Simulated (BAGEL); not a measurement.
**CH3N (methanimine): HF/3-21G (density fitting with qzvpp-jkfit)**

What is the energy change on altering one bond length of CH3N (methanimine) at HF/3-21G (density fitting with qzvpp-jkfit)? 

Program for the calculation: BAGEL 1.2.2.

1 further run of the same task is left out (set aside as unsound or not needed). Runs told in other sessions of the task aren't counted.

**What was measured.**

From NIST CCCBDB, for the gas: dipole moment 2 D.

The runs below are set against these values where they give the same quantity.

### Step 1. The system as given

The species is CH3N (5 atoms), meant as a singlet with charge 0. SMILES: `C=N`. The coordinates come from a PBE0-D4/def2-TZVP relaxation.

Bond lengths: C1–N2 1.261 Å, C1–H3 1.096 Å, C1–H4 1.092 Å, N2–H5 1.021 Å. Angles: C1–N2–H5 111.0°, N2–C1–H3 124.9°, N2–C1–H4 118.8°, H3–C1–H4 116.3°.

### Step 2. The energy at HF/3-21G (density fitting with qzvpp-jkfit)

hf.json reads:

```json
{ "bagel" : [

{
  "title" : "molecule",
  "basis" : "3-21g",
  "df_basis" : "qzvpp-jkfit",
  "angstrom" : true,
  "geometry" : [
    { "atom" : "C", "xyz" : [   -0.037200,   -0.386500,    0.038000 ] },
    { "atom" : "N", "xyz" : [    0.623200,    0.654300,   -0.225900 ] },
    { "atom" : "H", "xyz" : [   -1.090200,   -0.400600,    0.342700 ] },
    { "atom" : "H", "xyz" : [    0.457500,   -1.356900,   -0.036200 ] },
    { "atom" : "H", "xyz" : [    0.046700,    1.489800,   -0.118600 ] }
  ]
},
{
  "title" : "hf"
},
{
  "title" : "print",
  "file" : "orbitals.molden",
  "orbitals" : true
}

]}
```

On the command line:

```console
$ BAGEL_NUM_THREADS=1 BAGEL hf.json > hf.out
```

The log of the run:

```text
* using 1 threads per process

  ===============================================================
  ===============================================================

  *** Geometry ***

  { "atom" : "C", "xyz" : [     -0.070298,     -0.730379,      0.071810 ] },
  { "atom" : "N", "xyz" : [      1.177677,      1.236448,     -0.426889 ] },
  { "atom" : "H", "xyz" : [     -2.060179,     -0.757024,      0.647609 ] },
  { "atom" : "H", "xyz" : [      0.864550,     -2.564169,     -0.068408 ] },
  { "atom" : "H", "xyz" : [      0.088250,      2.815314,     -0.224122 ] },

  Number of auxiliary basis functions:      206

  Since a DF basis is specified, we compute 2- and 3-index integrals:
    o Being stored without compression. Storage requirement is 0.001 GB

  Number of basis functions:       24
  Number of electrons      :       16

    * METHOD: MOLECULE                             0.03

  *** RHF ***

  === Nuclear Repulsion ===
    33.0519171854

      * DIIS with orbital gradients will be used.

  === RHF iteration (3-21g) ===
      0        -93.41806272          0.04032003           0.00
      1        -93.46718371          0.02549327           0.00
      2        -93.49267176          0.00324882           0.00
      3        -93.49362758          0.00111408           0.00
      4        -93.49376091          0.00043999           0.00
      5        -93.49379451          0.00007232           0.00
      6        -93.49379504          0.00001407           0.00
      7        -93.49379507          0.00000180           0.00
      8        -93.49379507          0.00000039           0.00
      9        -93.49379507          0.00000014           0.00
     10        -93.49379507          0.00000005           0.00
     11        -93.49379507          0.00000001           0.00
    * SCF iteration converged.

    * Permanent dipole moment:
           (    0.853028,     0.131333,    -0.255282) a.u.

    * METHOD: HF                                   0.06

    * METHOD: PRINT                                0.00

  ===============================================================
```

It took 0.22 s on 1 thread of Arm Neoverse V1, shared host.

### Step 3. The distorted shape, same level

job.json reads:

```json
{ "bagel": [

{
  "title": "molecule",
  "basis": "3-21g",
  "df_basis": "qzvpp-jkfit",
  "angstrom": true,
  "geometry": [
    { "atom": "C", "xyz": [   -0.235299,   -0.698706,    0.117161 ] },
    { "atom": "N", "xyz": [    0.623200,    0.654300,   -0.225900 ] },
    { "atom": "H", "xyz": [   -1.288299,   -0.712806,    0.421861 ] },
    { "atom": "H", "xyz": [    0.259401,   -1.669106,    0.042961 ] },
    { "atom": "H", "xyz": [    0.046700,    1.489800,   -0.118600 ] }
  ]
},
{
  "title": "hf"
},
{
  "title": "print",
  "file": "orbitals.molden",
  "orbitals": true
}

]}
```

On the command line:

```console
$ BAGEL_NUM_THREADS=1 BAGEL job.json > job.out
```

The log of the run:

```text
* using 1 threads per process

  ===============================================================
  ===============================================================

  *** Geometry ***

  { "atom" : "C", "xyz" : [     -0.444651,     -1.320363,      0.221402 ] },
  { "atom" : "N", "xyz" : [      1.177677,      1.236448,     -0.426889 ] },
  { "atom" : "H", "xyz" : [     -2.434532,     -1.347008,      0.797202 ] },
  { "atom" : "H", "xyz" : [      0.490197,     -3.154153,      0.081185 ] },
  { "atom" : "H", "xyz" : [      0.088250,      2.815314,     -0.224122 ] },

  Number of auxiliary basis functions:      206

  Since a DF basis is specified, we compute 2- and 3-index integrals:
    o Being stored without compression. Storage requirement is 0.001 GB

  Number of basis functions:       24
  Number of electrons      :       16

    * METHOD: MOLECULE                             0.03

  *** RHF ***

  === Nuclear Repulsion ===
    28.1642360056

      * DIIS with orbital gradients will be used.

  === RHF iteration (3-21g) ===
      0        -93.25746927          0.05224791           0.00
      1        -93.24651482          0.05811917           0.00
      2        -93.38303709          0.00358764           0.00
      3        -93.38426785          0.00140991           0.00
      4        -93.38452707          0.00078966           0.00
      5        -93.38468947          0.00046095           0.00
      6        -93.38474515          0.00015409           0.00
      7        -93.38475040          0.00002374           0.00
      8        -93.38475049          0.00000814           0.00
      9        -93.38475050          0.00000402           0.00
     10        -93.38475050          0.00000090           0.00
     11        -93.38475050          0.00000018           0.00
     12        -93.38475050          0.00000004           0.00
     13        -93.38475050          0.00000001           0.00
     14        -93.38475050          0.00000000           0.00
    * SCF iteration converged.

    * Permanent dipole moment:
           (    0.929375,     0.287209,    -0.288303) a.u.

    * METHOD: HF                                   0.06

    * METHOD: PRINT                                0.00

  ===============================================================
```

Wall time 0.22 s (1 thread of Arm Neoverse V1, shared host).

### Step 4. What came out

Level: HF/3-21G (density fitting with qzvpp-jkfit).

| quantity | value |
| --- | --- |
| first shape: total energy | -93.49380 Eh |
| first shape: dipole moment | 2.29 D |
| first shape: HOMO energy | -11.23 eV |
| first shape: LUMO energy | 4.78 eV |
| first shape: HOMO–LUMO gap | 16.01 eV |
| distorted shape: total energy | -93.38475 Eh |
| distorted shape: dipole moment | 2.58 D |
| distorted shape: HOMO energy | -9.69 eV |
| distorted shape: LUMO energy | 2.23 eV |
| distorted shape: HOMO–LUMO gap | 11.92 eV |
| energy change with the C1–N2 bond stretched from 1.261 to 1.639 Å | 2.967 eV |

In words: With the C1–N2 bond stretched from 1.261 to 1.639 Å the energy rises by 2.97 eV (286 kJ/mol). The first shape isn't relaxed at this level, so the change isn't measured from a minimum. Experiment gives 2.00 D for the dipole moment (NIST CCCBDB), so the computed value is 0.29 D (14 %) too high.
